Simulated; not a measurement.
# H₃S+ (singlet): one geometry, many settings at distance S1–H2 = 1.231 Å, part 2 of 2

Gaussian basis; the settings change from run to run. Earlier steps stand in the parts before.

## 7. MRCISD+Q(2,8)/6-31G

Input file in.yaml:

```yaml
crystal:
  periodic: [false, false, false]
  atoms:
    - {symbol: S, position_ang: [0.003422, 0.000039, -0.060504]}
    - {symbol: H, position_ang: [1.040216, 0.011063, 0.603045]}
    - {symbol: H, position_ang: [-0.585126, 0.987494, 0.660909]}
    - {symbol: H, position_ang: [-0.563945, -0.999794, 0.660829]}
basis:
  gaussian: {orbitals: 6-31G}
total_charge: 1
correlation: {method: fic_mrcisd_q, electrons: valence, active_space: {window: {electrons: 2, orbitals: 8}}}
accuracy: high
```

On the command line:

```bash
> dft run in.yaml --threads 1 --pin off --events-out ev --progress --plain --max-ram 2393MiB
```

Log:

```text
Functional definition: HF
  name "HF"
  cite "Fock, Z. Phys. 61, 126 (1930) doi:10.1007/BF01340294"
  parent pbe
  exchange = exact_x
  correlation = 0
409 factors; integrals over basis functions are off by at most 3.6e-9 eV
mean field evaluation 1: about -10852.8145 eV, gradient 1.5e1 eV
mean field evaluation 2: about -10852.8132 eV, gradient 1.5e1 eV
mean field evaluation 4: about -10853.6944 eV, gradient 6.6e-1 eV
mean field evaluation 8: about -10853.6967 eV, gradient 7.6e-7 eV
mean field -10853.69674288 eV, -398.8659984011 hartree, gradient 1.2e-8 eV, S^2 0.000000; 0 other end points of the search recorded, 0 dependent functions left out
reference -10853.69674288 eV, -398.8659984011 hartree; 9, 9 occupied and 10, 10 virtual orbitals, 409 factors
state -10854.24476932 eV, -398.8861380011 hartree
contracted CI cycle   1: correlation 0.00000000 eV, 0.0000000000 hartree, residual 9.37e0 eV
contracted CI cycle   2: correlation -1.52028097 eV, -0.0558692950 hartree, residual 2.32e0 eV
contracted CI cycle   3: correlation -1.64019858 eV, -0.0602761861 hartree, residual 7.79e-1 eV
contracted CI cycle   4: correlation -1.65233017 eV, -0.0607220138 hartree, residual 2.51e-1 eV
contracted CI cycle   5: correlation -1.65344891 eV, -0.0607631266 hartree, residual 8.72e-2 eV
contracted CI cycle   6: correlation -1.65358837 eV, -0.0607682516 hartree, residual 2.85e-2 eV
contracted CI cycle   7: correlation -1.65360489 eV, -0.0607688588 hartree, residual 1.08e-2 eV
contracted CI cycle   8: correlation -1.65360714 eV, -0.0607689417 hartree, residual 3.41e-3 eV
contracted CI cycle   9: correlation -1.65360736 eV, -0.0607689497 hartree, residual 9.29e-4 eV
contracted CI cycle  10: correlation -1.65360738 eV, -0.0607689502 hartree, residual 2.74e-4 eV
contracted CI cycle  11: correlation -1.65360738 eV, -0.0607689503 hartree, residual 7.90e-5 eV
contracted CI cycle  12: correlation -1.65360738 eV, -0.0607689503 hartree, residual 2.35e-5 eV
state -10854.24476932 eV, -398.8861380011 hartree; corrected -10855.95747648 eV, -398.9490788283 hartree
WARN: 3 active orbitals are nearly empty or full. The corrections depend on them more than the energy does, and are more stable in an active space without them
Total energy: -10855.95747648 eV, -398.9490788283 hartree
```

Run time: 9 s. Hardware: 1 thread of AMD EPYC, shared host; peak memory 0.26 GiB.

From the report: 64 determinants; active occupations 1.97, 0.03, 0.00, 0.00, 0.00, 0.00, 0.00, 0.00. The report marks this result as in doubt.

## 8. NEVPT2(4,4)/def2-mTZVP

in.yaml, as its differences from that of step 7:

```diff
@@ -8,5 +8,6 @@
 basis:
-  gaussian: {orbitals: 6-31G}
+  gaussian: {orbitals: def2-mTZVP}
 total_charge: 1
-correlation: {method: fic_mrcisd_q, electrons: valence, active_space: {window: {electrons: 2, orbitals: 8}}}
+correlation: {method: sc_nevpt2, electrons: outside_noble_gas, active_space: {window: {electrons: 4, orbitals: 4}}}
 accuracy: high
+scf: {lower_state_search: off}
```

Same command.

Log:

```text
Functional definition: HF
  name "HF"
  cite "Fock, Z. Phys. 61, 126 (1930) doi:10.1007/BF01340294"
  parent pbe
  exchange = exact_x
  correlation = 0
these checks for a lower state are left out or cut short: stability, starts, cluster_reference, orbital_swaps, neighbouring_geometries, increment
569 factors; integrals over basis functions are off by at most 4.0e-9 eV
mean field evaluation 1: about -10855.2452 eV, gradient 1.7e1 eV
mean field evaluation 2: about -10855.2459 eV, gradient 1.7e1 eV
mean field evaluation 4: about -10856.2456 eV, gradient 1.5e0 eV
mean field evaluation 8: about -10856.2591 eV, gradient 3.9e-4 eV
mean field -10856.25907541 eV, -398.9601623847 hartree, gradient 3.0e-8 eV, S^2 0.000000; 0 other end points of the search recorded, 0 dependent functions left out
reference -10856.25907541 eV, -398.9601623847 hartree; 9, 9 occupied and 22, 22 virtual orbitals, 569 factors
state -10857.16533157 eV, -398.9934666844 hartree
state -10857.16533157 eV, -398.9934666844 hartree; corrected -10859.81725579 eV, -399.0909231016 hartree
Total energy: -10859.81725579 eV, -399.0909231016 hartree
Checks for a lower state left out: stability, starts, cluster_reference, orbital_swaps, neighbouring_geometries, increment
```

Run time: 1.2 s. Hardware: 1 thread of AMD EPYC, shared host.

From the report: 20 determinants; active occupations 1.98, 1.97, 0.02, 0.02.

## 9. BCCD(T) on UHF/cc-pVDZ

Input file in.yaml:

```yaml
crystal:
  periodic: [false, false, false]
  atoms:
    - {symbol: S, position_ang: [0.003422, 0.000039, -0.060504]}
    - {symbol: H, position_ang: [1.040216, 0.011063, 0.603045]}
    - {symbol: H, position_ang: [-0.585126, 0.987494, 0.660909]}
    - {symbol: H, position_ang: [-0.563945, -0.999794, 0.660829]}
basis:
  gaussian: {orbitals: cc-pVDZ}
total_charge: 1
magnetization: {spin_polarized: true, initial_magnetization: 0}
correlation: {method: bccd_t, electrons: outside_noble_gas}
output: {forces: true}
```

Same command.

Log:

```text
Functional definition: HF
  name "HF"
  cite "Fock, Z. Phys. 61, 126 (1930) doi:10.1007/BF01340294"
  parent pbe
  exchange = exact_x
  correlation = 0
320 factors; integrals over basis functions are off by at most 1.3e-3 eV
mean field evaluation 1: about -10855.4719 eV, gradient 1.1e1 eV
mean field evaluation 2: about -10855.4761 eV, gradient 1.1e1 eV
mean field evaluation 4: about -10856.3491 eV, gradient 9.5e-1 eV
mean field evaluation 8: about -10856.3610 eV, gradient 1.8e-6 eV
mean field evaluation 16: about -10856.3608 eV, gradient 1.3e-1 eV
mean field -10856.36102308 eV, -398.9639088924 hartree, gradient 2.2e-6 eV, S^2 0.000000; 0 other end points of the search recorded, 0 dependent functions left out
5 core orbitals not correlated: weight in the atoms' cores, before any rotation towards them, 1.000 or more for the frozen orbitals, at most 0.000 for the correlated occupied ones
reference -10856.36102308 eV, -398.9639088924 hartree; 4, 4 occupied and 24, 24 virtual orbitals, 320 factors
second order -3.95790604 eV of doubles, -0.00000000 eV of singles
cycle   1  -4.49306488 eV  change   -5.4e-1 eV  update   4.7e-2
cycle   2  -4.65530520 eV  change   -1.6e-1 eV  update   1.6e-2
cycle   3  -4.66341298 eV  change   -8.1e-3 eV  update   3.5e-3
cycle   4  -4.66282838 eV  change    5.8e-4 eV  update   9.3e-4
cycle   5  -4.66255624 eV  change    2.7e-4 eV  update   3.0e-4
cycle   6  -4.66247753 eV  change    7.9e-5 eV  update   7.4e-5
cycle   7  -4.66249462 eV  change   -1.7e-5 eV  update   1.6e-5
cycle   8  -4.66249270 eV  change    1.9e-6 eV  update   4.8e-6
cycle   9  -4.66249251 eV  change    1.9e-7 eV  update   1.1e-6
perturbative correction -0.10101906 eV, -0.0037123820 hartree
the calculation of the forces begins
Total energy: -10861.12453465 eV, -399.1389647138 hartree
Atom 0 at     0.003422     0.000039    -0.060504 Å, force    -3.944439    -0.041934    -2.665438 eV/Å
Atom 1 at     1.040216     0.011063     0.603045 Å, force     4.190715     0.044563     2.566091 eV/Å
Atom 2 at    -0.585126     0.987494     0.660909 Å, force    -0.125028     0.175965     0.049680 eV/Å
Atom 3 at    -0.563945    -0.999794     0.660829 Å, force    -0.121249    -0.178594     0.049666 eV/Å
Dipole moment:    -0.024924    -0.000279     0.343846 e Å
```

Run time: 3.2 s. Hardware: 1 thread of AMD EPYC, shared host.

From the report: ⟨S²⟩ of the determinant 0.000 (pure singlet: 0.00); correlation -4.7635 eV; largest double amplitude 0.05.

## 10. CASCI(4,2)/cc-pVDZ

in.yaml, as its differences from that of step 9:

```diff
@@ -10,4 +10,5 @@
 total_charge: 1
-magnetization: {spin_polarized: true, initial_magnetization: 0}
-correlation: {method: bccd_t, electrons: outside_noble_gas}
+correlation: {active_space: {window: {electrons: 4, orbitals: 2}, fixed_orbitals: true}}
+accuracy: high
+scf: {lower_state_search: full}
 output: {forces: true}
```

Launched as before.

Log:

```text
Functional definition: HF
  name "HF"
  cite "Fock, Z. Phys. 61, 126 (1930) doi:10.1007/BF01340294"
  parent pbe
  exchange = exact_x
  correlation = 0
717 factors; integrals over basis functions are off by at most 3.5e-9 eV
mean field evaluation 1: about -10855.4723 eV, gradient 1.5e1 eV
mean field evaluation 2: about -10855.4762 eV, gradient 1.5e1 eV
mean field evaluation 4: about -10856.3491 eV, gradient 1.3e0 eV
mean field evaluation 8: about -10856.3611 eV, gradient 7.6e-4 eV
mean field -10856.36105002 eV, -398.9639098823 hartree, gradient 7.6e-8 eV, S^2 0.000000; 0 other end points of the search recorded, 0 dependent functions left out
reference -10856.36105002 eV, -398.9639098823 hartree; 9, 9 occupied and 24, 24 virtual orbitals, 717 factors
state -10856.36105002 eV, -398.9639098823 hartree
the calculation of the forces begins
Total energy: -10856.36105002 eV, -398.9639098823 hartree
Atom 0 at     0.003422     0.000039    -0.060504 Å, force    -4.010451    -0.042677    -1.674086 eV/Å
Atom 1 at     1.040216     0.011063     0.603045 Å, force     3.993990     0.042479     2.247797 eV/Å
Atom 2 at    -0.585126     0.987494     0.660909 Å, force     0.008704    -0.044267    -0.286857 eV/Å
Atom 3 at    -0.563945    -0.999794     0.660829 Å, force     0.007758     0.044465    -0.286854 eV/Å
Dipole moment:    -0.027710    -0.000310     0.356917 e Å
```

Wall time 1.6 s (1 thread of AMD EPYC, shared host).

From the report: 1 determinant; active occupations 2.00, 2.00. With so small a space the active step adds no correlation: the energy is the mean field's.

## 11. All runs side by side

Where basis and cores are those of an earlier RCCSDTQ/cc-pVDZ run (-10861.1437 eV), and the state is the same kind, the miss against it is given. † marks a result that the program doubts.

```csv
level,correlated,functions,energy (eV),from RCCSDTQ (meV),time
"CCSD(T)/cc-pVDZ (on r2SCAN orbitals, relativity set)",outside noble gas,33,-10887.2259,,8.5 s
HF/cc-pVDZ,,33,-10856.3610,,0.62 s
CCSD on RHF/cc-pVTZ,outside noble gas,76,-10862.7626,,8 s
BCCD on RHF/cc-pVDZ (beside a point charge),outside noble gas,33,-10858.1983,,0.95 s
HF/6-31++G**,,41,-10855.8562,,0.65 s
"MRCISD+Q(2,8)/6-31G †",valence,19,-10855.9575,,9 s
"NEVPT2(4,4)/def2-mTZVP",outside noble gas,31,-10859.8173,,1.2 s
BCCD(T) on UHF/cc-pVDZ,outside noble gas,33,-10861.1245,19.1,3.2 s
"CASCI(4,2)/cc-pVDZ",,33,-10856.3611,4782.6,1.6 s
```

## 12. Outcome

What follows sums up all 2 parts.

| quantity | value |
| --- | --- |
| runs | 9 |
| quickest | HF/cc-pVDZ, 0.62 s |
| slowest | MRCISD+Q(2,8)/6-31G †, 9 s |

In words: Total energies in different bases, with other cores or another treatment of relativity can't be set against each other. MRCISD+Q(2,8)/6-31G † took 15 times as long as HF/cc-pVDZ; the jobs differ in more than the method. Hartree-Fock, CASSCF and CASCI lack dynamic correlation by design.
